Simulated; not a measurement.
According to PBE in a plane-wave PAW code, MgS in the rock salt structure (Fm-3m) relaxes to a = 5.230 Å. Mg has 6 nearest neighbours from 2.61 Å (octahedral); S has 6 nearest neighbours from 2.61 Å (octahedral). Its formation energy from the elements is -1.44 eV/atom, with no fitted shifts.

The Kohn–Sham gap is 2.76 eV (indirect). The valence maximum lies at Γ and the conduction minimum at X (3 equivalent valleys). Electrons at the band edge weigh 0.29, 0.29, 0.52 mₑ (principal values).

The bulk modulus is 73.9 GPa.

Measured, for comparison: a (Å) 5.188 [static lattice; 0 K; as given in Tamar Goldzak, Xiao Wang, Hong-Zhou Ye et al., The Journal of Chemical Physics (2022), arXiv:2208.04865] against 5.230; B₀ (GPa) 81.0 [static lattice; 0 K; as given in Tamar Goldzak, Xiao Wang, Hong-Zhou Ye et al., The Journal of Chemical Physics (2022), arXiv:2208.04865] against 73.9; ΔH_f (eV/atom) -1.79 [room temperature; 298 K; as given in Yubo Zhang, Daniil A. Kitchaev, Julia Yang et al., npj Computational Materials (2018), doi:10.1038/s41524-018-0065-z] against -1.44. The calculation is for a static lattice.

Symmetry was held in the PBE relaxation. The references are the lowest solids computed at this level, not always the standard phases.

Potentials: the later of the program's two PAW sets.
